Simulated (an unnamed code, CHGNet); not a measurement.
# How well does each level of theory give the cohesive energy of hcp Tc?

Reference value: 7.17 eV/atom (measured, finite-temperature (and zero-point) corrections as in the cited sets, our sources range from 6.88 to 7.17; as tabulated in Jana et al. (2018), arXiv:1807.00350).

Problem. What do CHGNet 0.3.0, LDA, PBE, r²SCAN, PBE0 give, and how far is each from the reference?

Solution. 
| level (code) | value (eV/atom) | cell (Å³/atom) | error (eV/atom) |
|---|---|---|---|
| CHGNet 0.3.0 | 6.13 | 14.56 | -1.04 |
| LDA (unnamed code) | 8.80 | 13.77 | +1.63 |
| PBE (unnamed code) | 6.91 | 14.44 | -0.26 |
| r²SCAN (unnamed code) | 6.26 | 14.20 | -0.91 |
| PBE0 (unnamed code) | 5.49 | 13.92 | -1.68 |

Leaving aside CHGNet 0.3.0 (doubt noted below), PBE0 (doubt noted below): Closest of the ranked levels: PBE (-0.26 eV/atom). Among them LDA (+1.63 eV/atom) misses by most.

CHGNet 0.3.0: free atoms can lie outside what these potentials were trained on. PBE0: the free atom's electronic state is in doubt. Each level is taken at its own relaxed cell. Cutoffs and k meshes differ between the levels. The unnamed code's density-functional and Hartree–Fock values are scalar-relativistic unless marked +SOC, with PAW data made under PBE.

Machine-learned potentials (CHGNet 0.3.0) are trained on DFT data: a solid inside that data is no test of them.

Differences are worked out from the printed values.

The unnamed code is a first-principles code.
